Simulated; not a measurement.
# BH₂+ (singlet): correlated methods under varied settings at angle H2–B1–H3 = 156.1°

What do other methods and options give for BH₂+ (singlet) at this geometry, and how long do they take?

Program: an electronic-structure code, Gaussian basis. Level of theory: the settings change from run to run. These are calculated values, not measurements.

7 further runs of the same task are left out: 1 for a known fault of the program, 4 that didn't finish, 2 set aside as unsound or not needed.

### 1 The system

The geometry derives from a PBE0/def2-TZVP stationary point (not a proven minimum). One angle is set to the value named; bond lengths are kept.

3 atoms, charge 1, spin multiplicity 1.

Atoms are counted from 1 here; the program's logs count them from 0.

Bond lengths: B1–H2 1.179 Å, B1–H3 1.179 Å. Angles: H2–B1–H3 156.1°.

### 2 MRCISD+Q(4,3)/def2-SVP

in.yaml reads:

```yaml
crystal:
  periodic: [false, false, false]
  atoms:
    - {symbol: B, position_ang: [-0.038372, 0.000000, 0.000000]}
    - {symbol: H, position_ang: [0.205787, 0.000000, -1.153627]}
    - {symbol: H, position_ang: [0.205787, 0.000000, 1.153627]}
basis:
  gaussian: {orbitals: def2-SVP, point_charges: [{charge: 0.50, position_ang: [2.761, -0.315, 0.939]}]}
total_charge: 1
correlation: {method: fic_mrcisd_q, electrons: outside_noble_gas, active_space: {window: {electrons: 4, orbitals: 3}}}
```

On the command line:

```sh
dft run in.yaml --threads 1 --pin off --events-out ev --progress --plain --max-ram 2393MiB
```

The log of the run:

```text
Functional definition: HF
  name "HF"
  cite "Fock, Z. Phys. 61, 126 (1930) doi:10.1007/BF01340294"
  parent pbe
[...]
250 factors; integrals over basis functions are off by at most 6.3e-4 eV
[...]
mean field -689.91956783 eV, -25.3540764735 hartree, gradient 1.5e-6 eV, S^2 0.000000; 0 other end points of the search recorded, 0 dependent functions left out
reference -689.91956783 eV, -25.3540764735 hartree; 3, 3 occupied and 21, 21 virtual orbitals, 250 factors
state -690.30039481 eV, -25.3680716069 hartree
contracted CI cycle   1: correlation 0.00000000 eV, 0.0000000000 hartree, residual 1.01e1 eV
contracted CI cycle   2: correlation -1.54015001 eV, -0.0565994690 hartree, residual 2.16e0 eV
contracted CI cycle   3: correlation -1.60689302 eV, -0.0590522292 hartree, residual 6.10e-1 eV
contracted CI cycle   4: correlation -1.61289475 eV, -0.0592727887 hartree, residual 1.78e-1 eV
contracted CI cycle   5: correlation -1.61337120 eV, -0.0592902980 hartree, residual 5.24e-2 eV
contracted CI cycle   6: correlation -1.61341550 eV, -0.0592919262 hartree, residual 2.20e-2 eV
contracted CI cycle   7: correlation -1.61342279 eV, -0.0592921940 hartree, residual 7.50e-3 eV
contracted CI cycle   8: correlation -1.61342363 eV, -0.0592922246 hartree, residual 2.30e-3 eV
contracted CI cycle   9: correlation -1.61342370 eV, -0.0592922272 hartree, residual 6.81e-4 eV
state -690.30039481 eV, -25.3680716069 hartree; corrected -691.96592988 eV, -25.4292788917 hartree
state -690.29879838 eV, -25.3680129390 hartree
contracted CI cycle   1: correlation 0.00000000 eV, 0.0000000000 hartree, residual 1.01e1 eV
contracted CI cycle   2: correlation -1.54180813 eV, -0.0566604036 hartree, residual 2.17e0 eV
contracted CI cycle   3: correlation -1.60841920 eV, -0.0591083154 hartree, residual 6.08e-1 eV
contracted CI cycle   4: correlation -1.61436204 eV, -0.0593267106 hartree, residual 1.78e-1 eV
contracted CI cycle   5: correlation -1.61483897 eV, -0.0593442375 hartree, residual 5.35e-2 eV
contracted CI cycle   6: correlation -1.61488576 eV, -0.0593459569 hartree, residual 2.28e-2 eV
contracted CI cycle   7: correlation -1.61489369 eV, -0.0593462485 hartree, residual 7.77e-3 eV
contracted CI cycle   8: correlation -1.61489458 eV, -0.0593462812 hartree, residual 2.34e-3 eV
contracted CI cycle   9: correlation -1.61489465 eV, -0.0593462839 hartree, residual 6.82e-4 eV
state -690.29879838 eV, -25.3680129390 hartree; corrected -691.96594523 eV, -25.4292794558 hartree
state -690.29879838 eV, -25.3680129390 hartree; corrected -691.96594523 eV, -25.4292794558 hartree
WARN: the results are in doubt because another end's mean lies 0.002 eV lower, and its corrected mean 0.000 eV higher
Total energy: -691.96594523 eV, -25.4292794558 hartree
In doubt: another end's mean lies 0.002 eV lower, and its corrected mean 0.000 eV higher
```

It took 1.7 s on 1 thread of Intel Xeon at 2.50GHz, shared host.

From the report: 9 determinants; active occupations 2.00, 1.98, 0.02. Mind the lines of doubt at the end of the log.

### 3 BCCD(T) on RHF/def2-mTZVP

in.yaml reads:

```yaml
crystal:
  periodic: [false, false, false]
  atoms:
    - {symbol: B, position_ang: [-0.038372, 0.000000, 0.000000]}
    - {symbol: H, position_ang: [0.205787, 0.000000, -1.153627]}
    - {symbol: H, position_ang: [0.205787, 0.000000, 1.153627]}
basis:
  gaussian: {orbitals: def2-mTZVP}
total_charge: 1
magnetization: {spin_polarized: false}
correlation: {method: bccd_t, electrons: all, diis_vectors: 4}
```

Same command.

The log of the run, cut to the lines that bear on the results:

```text
Functional definition: HF
  name "HF"
  cite "Fock, Z. Phys. 61, 126 (1930) doi:10.1007/BF01340294"
  parent pbe
[...]
247 factors; integrals over basis functions are off by at most 1.1e-3 eV
[...]
mean field -692.99180291 eV, -25.4669790301 hartree, gradient 5.1e-7 eV, S^2 0.000000; 0 other end points of the search recorded, 0 dependent functions left out
reference -692.99180291 eV, -25.4669790301 hartree; 3, 3 occupied and 22, 22 virtual orbitals, 247 factors
second order -1.73821916 eV of doubles, -0.00000000 eV of singles
cycle   1  -2.05528651 eV  change   -3.2e-1 eV  update   3.8e-2
[...]
cycle   8  -2.17630909 eV  change   -1.8e-7 eV  update   2.5e-6
perturbative correction -0.02270599 eV, -0.0008344298 hartree
Total energy: -695.19081798 eV, -25.5477913436 hartree
```

It took 1.2 s on 1 thread of Intel Xeon at 2.50GHz, shared host.

From the report: correlation -2.1990 eV; largest double amplitude 0.06.

### 4 HF/STO-3G

in.yaml reads:

```yaml
crystal:
  periodic: [false, false, false]
  atoms:
    - {symbol: B, position_ang: [-0.038372, 0.000000, 0.000000]}
    - {symbol: H, position_ang: [0.205787, 0.000000, -1.153627]}
    - {symbol: H, position_ang: [0.205787, 0.000000, 1.153627]}
basis:
  gaussian: {orbitals: STO-3G}
total_charge: 1
magnetization: {spin_polarized: true, initial_magnetization: 0}
hamiltonian: {xc: hf}
output: {orbitals: {seedname: orbitals}}
```

Launched as before.

The log of the run:

```text
Functional definition: HF
  name "HF"
  cite "Fock, Z. Phys. 61, 126 (1930) doi:10.1007/BF01340294"
  parent pbe
  exchange = exact_x
  correlation = 0
84 factors; integrals over basis functions are off by at most 9.5e-6 eV
mean field evaluation 1: about -684.4173 eV, gradient 7.1e0 eV
mean field evaluation 2: about -684.4040 eV, gradient 7.1e0 eV
mean field evaluation 4: about -684.8206 eV, gradient 1.9e-1 eV
mean field evaluation 8: about -684.8208 eV, gradient 8.0e-6 eV
mean field -684.82083970 eV, -25.1667016707 hartree, gradient 8.0e-6 eV, S^2 0.000000; 0 other end points of the search recorded, 0 dependent functions left out
reference -684.82083970 eV, -25.1667016707 hartree; 3, 3 occupied and 4, 4 virtual orbitals, 84 factors
Total energy: -684.82083970 eV, -25.1667016707 hartree
```

Run time: 0.32 s. Hardware: 1 thread of Intel Xeon at 2.50GHz, shared host.

From the report: ⟨S²⟩ of the determinant 0.000 (pure singlet: 0.00).

### 5 CISD/x2c-TZVPPall

in.yaml reads:

```yaml
crystal:
  periodic: [false, false, false]
  atoms:
    - {symbol: B, position_ang: [-0.038372, 0.000000, 0.000000]}
    - {symbol: H, position_ang: [0.205787, 0.000000, -1.153627]}
    - {symbol: H, position_ang: [0.205787, 0.000000, 1.153627]}
basis:
  gaussian: {orbitals: x2c-TZVPPall}
total_charge: 1
correlation: {active_space: {ras: {orbitals: [2, 0, 56], electrons: 4, max_holes: 2, max_particles: 2}, fixed_orbitals: true}}
scf: {lower_state_search: off}
```

Same command.

The log of the run:

```text
Functional definition: HF
  name "HF"
  cite "Fock, Z. Phys. 61, 126 (1930) doi:10.1007/BF01340294"
  parent pbe
  exchange = exact_x
  correlation = 0
these checks for a lower state are left out or cut short: stability, starts, cluster_reference, orbital_swaps, neighbouring_geometries, increment
336 factors; integrals over basis functions are off by at most 1.5e-3 eV
mean field evaluation 1: about -692.9805 eV, gradient 8.3e0 eV
mean field evaluation 2: about -692.9783 eV, gradient 8.3e0 eV
mean field evaluation 4: about -693.3045 eV, gradient 1.9e-1 eV
mean field evaluation 8: about -693.3046 eV, gradient 2.2e-4 eV
mean field -693.30460907 eV, -25.4784744447 hartree, gradient 7.7e-7 eV, S^2 0.000000; 0 other end points of the search recorded, 0 dependent functions left out
reference -693.30460907 eV, -25.4784744447 hartree; 3, 3 occupied and 56, 56 virtual orbitals, 336 factors
state -695.60152802 eV, -25.5628846591 hartree
Total energy: -695.60152802 eV, -25.5628846591 hartree
Relativity: scalar
Checks for a lower state left out: stability, starts, cluster_reference, orbital_swaps, neighbouring_geometries, increment
```

Run time: 3.1 s. Hardware: 1 thread of Intel Xeon at 2.50GHz, shared host.

From the report: 4,471 determinants.

### 6 CCSD(T)/def2-mTZVP

in.yaml reads:

```yaml
crystal:
  periodic: [false, false, false]
  atoms:
    - {symbol: B, position_ang: [-0.038372, 0.000000, 0.000000]}
    - {symbol: H, position_ang: [0.205787, 0.000000, -1.153627]}
    - {symbol: H, position_ang: [0.205787, 0.000000, 1.153627]}
basis:
  gaussian: {orbitals: def2-mTZVP}
total_charge: 1
magnetization: {spin_polarized: false}
hamiltonian: {xc: {name: PBE}}
correlation: {method: ccsd_t, electrons: outside_noble_gas}
scf: {lower_state_search: light}
output: {forces: true}
```

Same command.

The log of the run, cut to the lines that bear on the results:

```text
Functional definition: PBE
  name "PBE"
  cite "Perdew, Burke & Ernzerhof, Phys. Rev. Lett. 77, 3865 (1996) doi:10.1103/PhysRevLett.77.3865"
  parent pbe
[...]
247 factors; integrals over basis functions are off by at most 1.1e-3 eV
[...]
mean field -695.66986438 eV, -25.5653959740 hartree, gradient 6.5e-7 eV, S^2 0.000000; 0 other end points of the search recorded, 0 dependent functions left out
1 core orbitals not correlated: weight in the atoms' cores, before any rotation towards them, 1.000 or more for the frozen orbitals, at most 0.000 for the correlated occupied ones
reference -692.87350817 eV, -25.4626317788 hartree; 2, 2 occupied and 22, 22 virtual orbitals, 247 factors
second order -1.38227604 eV of doubles, -0.07363505 eV of singles
cycle   1  -1.72085714 eV  change   -2.7e-1 eV  update   3.5e-2
[...]
cycle   8  -1.82777516 eV  change    1.6e-6 eV  update   1.6e-6
perturbative correction -0.02039221 eV, -0.0007494000 hartree
[...]
Total energy: -694.72167555 eV, -25.5305506772 hartree
Atom 0 at    -0.038372     0.000000     0.000000 Å, force     1.538087    -0.000000     0.000000 eV/Å
Atom 1 at     0.205787     0.000000    -1.153627 Å, force    -0.769044    -0.000000    -0.017050 eV/Å
Atom 2 at     0.205787     0.000000     1.153627 Å, force    -0.769044    -0.000000     0.017050 eV/Å
Dipole moment:    -0.078581     0.000000    -0.000000 e Å
```

Run time: 2 s. Hardware: 1 thread of Intel Xeon at 2.50GHz, shared host.

From the report: correlation -1.8482 eV; T1 0.011; largest double amplitude 0.06. The orbitals are Kohn-Sham ones, so correlation energy and T1 don't compare with those on Hartree-Fock orbitals.

### 7 The runs in one table

 † marks a result that the program doubts.

```tsv
level	correlated	functions	energy (eV)	time
MRCISD+Q(4,3)/def2-SVP (beside a point charge) †	outside noble gas	24	-691.9659	1.7 s
BCCD(T) on RHF/def2-mTZVP	all	25	-695.1908	1.2 s
HF/STO-3G		7	-684.8208	0.32 s
CISD/x2c-TZVPPall	outside noble gas	59	-695.6015	3.1 s
CCSD(T)/def2-mTZVP (on PBE orbitals)	outside noble gas	25	-694.7217	2 s
```

### 8 Summary of results

| quantity | value |
| --- | --- |
| runs | 5 |
| quickest | HF/STO-3G, 0.32 s |
| slowest | CISD/x2c-TZVPPall, 3.1 s |

What this shows: Total energies in different bases, with other cores or another treatment of relativity can't be set against each other. CISD/x2c-TZVPPall took 10 times as long as HF/STO-3G; the jobs differ in more than the method.
